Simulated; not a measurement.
A run. Input:

Input:
```yaml
crystal:
  lattice:
    - [4.127238954, 0.0, 0.0]
    - [0.0, 4.127238954, 0.0]
    - [0.0, 0.0, 4.127238954]
  atoms:
    - { symbol: Ca, position: [0.0, 0.0, 0.0] }
    - { symbol: B, position: [0.2016060256, 0.5, 0.5] }
    - { symbol: B, position: [0.7983939744, 0.5, 0.5] }
    - { symbol: B, position: [0.5, 0.2016060256, 0.5] }
    - { symbol: B, position: [0.5, 0.7983939744, 0.5] }
    - { symbol: B, position: [0.5, 0.5, 0.2016060256] }
    - { symbol: B, position: [0.5, 0.5, 0.7983939744] }
kpoints:
  mp_grid: { grid: [10, 10, 10] }
hamiltonian:
  xc: pbesol
  pseudopotentials: { kind: paw }
scf:
  occupations: { method: fermi_dirac, width: 0.1 }
phonons:
  method: dfpt
  response_accuracy: low
  eigenvectors: true
  rigid_motions: translations
```

Output (shortened):

```
Pseudopotential: Ca, paw, valence charge 10
Pseudopotential: B, paw, valence charge 3
Functional definition: PBEsol
Crystal: 7 atoms, lattice volume = 70.304 Å³
Basis set: ecut = 420 eV, 1357 PW (Γ), exchange–correlation on 60×60×60 points (8 copies of the dense FFT grid, shifted against one another)
Bands: 21, of which v1, the nominal top of the filled ones, is band 14 counted from 1 (13 counted from 0)
Symmetry: 48 space group operations
k-points: 216 of 1000 (irreducible under 4 space group operations, time reversal used)
SCF iter   1: F=—  HF=-2712.496789 eV  |F-HF|=—  |Δ(HF+E_count)|=         —  Δρ=3.97e-3  dr2=1.98e-2  ethr=1.77e-3  ⟨swp⟩=7.7  Hψ=29060  notcnv=0
preconditioner: auto → Kerker (q_TF=auto, 2.340 Å⁻¹)
SCF iter   2: F=—  HF=-2712.493533 eV  |F-HF|=—  |Δ(HF+E_count)|=   3.26e-3  Δρ=2.40e-3  dr2=8.18e-3  ethr=7.08e-5  ⟨swp⟩=1.0  Hψ=6267  notcnv=0  defer=3
SCF iter   3: F=—  HF=-2712.491409 eV  |F-HF|=—  |Δ(HF+E_count)|=   2.12e-3  Δρ=4.20e-4  dr2=1.50e-4  ethr=2.92e-5  ⟨swp⟩=2.3  Hψ=6527  notcnv=0  defer=3
SCF iter   4: F=—  HF=-2712.491447 eV  |F-HF|=—  |Δ(HF+E_count)|=   3.74e-5  Δρ=1.02e-4  dr2=9.40e-6  ethr=5.37e-7  ⟨swp⟩=2.4  Hψ=6764  notcnv=0  defer=3
SCF iter   5: F=—  HF=-2712.491450 eV  |F-HF|=—  |Δ(HF+E_count)|=   3.05e-6  Δρ=2.55e-5  dr2=3.67e-7  ethr=3.36e-8  ⟨swp⟩=2.7  Hψ=6663  notcnv=0  defer=3
SCF iter   6: F=—  HF=-2712.491450 eV  |F-HF|=—  |Δ(HF+E_count)|=   1.97e-7  Δρ=3.16e-6  dr2=4.59e-9  ethr=1.31e-9  ⟨swp⟩=2.7  Hψ=7361  notcnv=0  defer=3
SCF iter   7: F=—  HF=-2712.491450 eV  |F-HF|=—  |Δ(HF+E_count)|=   4.17e-9  Δρ=3.78e-7  dr2=5.82e-11  ethr=1.64e-11  ⟨swp⟩=2.0  Hψ=7076  notcnv=0  defer=3
SCF iter   8: F=-2712.491450 eV  HF=-2712.491450 eV  |F-HF|=3.18e-12  |Δ(HF+E_count)|=  6.05e-11  Δρ=7.44e-8  dr2=4.03e-12  ethr=1.00e-12  ⟨swp⟩=9.5  Hψ=23726  notcnv=0
SCF 1 converged in 8 iterations: F = -2712.491450 eV  dr2 = 4.03e-12
DFPT response loops at Γ: preconditioner auto → Kerker (q_TF=auto, 2.340 Å⁻¹) (partly filled bands, converged f_vac=0.000) …
SCF converged after 8 iterations
Free energy (F): -2712.491450 eV
Harris-Foulkes:  -2712.491450 eV  (|F-HF|=3.18e-12)
Internal energy: -2712.483680 eV  (E = F + TS)
E sigma→0 (E₀):  -2712.487565 eV
Entropy (-TS):   -0.007769 eV (-1.110 meV/atom)
Fermi energy:    8.427363 eV
--- Per-component energies (eV) ---
  E_band       = -89.066215
  E_kinetic    = 578.716399
  E_local      = -857.398986  (includes V_loc(G=0)·N_el)
  E_nonlocal   = 133.491108
  E_hartree    = 269.913722
  E_xc         = -330.565279
  E_vxc        = -402.469643  (∫ρ·V_xc dr)
  E_paw        = -1289.853687  (= ΣΔE_a)
  E_vpaw       = -81.232492  (= ΣTr[D̂ρ^β])
  E_aug_tail   = -0.000021  (compensation charges beyond the density's cutoff)
  E_ewald      = -1216.993996
  E_core_change = 0.207060  (= ΣΔE_core)
  E_smearing   = -0.007769  (= −TS)
  E_closure    = 0.000000  (closes the sum)
  Σ components = -2712.491450   (vs F -2712.491450, Δ=0.00e0)
  [band-id]    e_kinetic+e_local+e_nonlocal+2·e_hartree+e_vxc+e_vpaw+e_augmentation_tail = -89.066191   (vs E_band -89.066215, Δ=2.44e-5)
--- Band table (eV; the first three rows and the last of 216) ---
  k-point 0: bands = ["-32.4725", "-13.5424", "-13.5424", "-13.5424", "-6.1124", "1.4393", "1.7895", "1.7895", "1.7895", "3.1157", "3.1157", "8.0767", "8.0767", "8.0767", "11.2226", "11.2226", "11.2226", "11.7690", "11.7690", "13.2199", "13.2199"]
  k-point 1: bands = ["-32.4722", "-13.5488", "-13.5417", "-13.5417", "-6.0787", "0.8901", "1.8222", "1.8222", "1.9504", "3.1501", "3.6166", "7.7771", "7.7771", "8.1098", "10.4620", "11.5486", "11.5486", "11.8426", "12.5591", "13.0909", "13.0909"]
  k-point 2: bands = ["-32.4715", "-13.5652", "-13.5398", "-13.5398", "-5.9867", "0.1299", "1.9130", "1.9130", "2.0591", "3.2447", "4.5814", "7.1653", "7.1653", "8.2009", "9.5864", "11.9693", "11.9693", "12.0390", "12.8823", "13.1721", "13.1721"]
  k-point 215: bands = ["-32.4647", "-13.5829", "-13.5829", "-13.5829", "-5.2215", "-0.0937", "-0.0937", "-0.0937", "3.9777", "3.9777", "3.9777", "7.3254", "7.3254", "7.3254", "12.6027", "13.2238", "13.2238", "13.3275", "13.3275", "13.3275", "14.1080"]
--- Phonons (Γ-DFPT): 3 representative perturbations + reference, on 216 of 1000 k-points (Σ response iterations 9) ---
  ASR residual: 4.148e-5 → 0.000e0 eV/Å²; symmetrization residual: 1.042e-5 eV/Å²
  ASR residual per site (eV/Å²): 1.50e-5 4.15e-5 4.15e-5 4.15e-5 4.15e-5 4.15e-5 4.15e-5
  Γ frequencies (cm⁻¹): 0.00 0.00 0.00 119.90 119.90 119.90 482.46 482.46 482.46 584.74 584.74 584.74 790.79 790.79 790.79 885.12 885.12 885.12 1158.40 1158.40 1283.84
  non-analytic LO–TO correction: not included (Born effective charges unavailable; polar crystals: no LO–TO splitting at Γ)
```

Cost: around 90 core-seconds (rough) on shared cores.

Space group Pm-3m. The cell was relaxed with PBEsol under the symmetry of its start; of distortions, only those at the zone centre were tested. The measured gap is 1.00 eV (temperature not stated; as given in Zhigang Wu, D. J. Singh, R. E. Cohen, Physical Review B (2004), arXiv:cond-mat/0401246), which this level misses. As this level gives no gap, phonon frequencies hold no LO–TO term and depend on the k-mesh and smearing (Fermi–Dirac, 0.1 eV here).

Potentials: the later of the program's two PAW sets.

The program is a plane-wave DFT code.
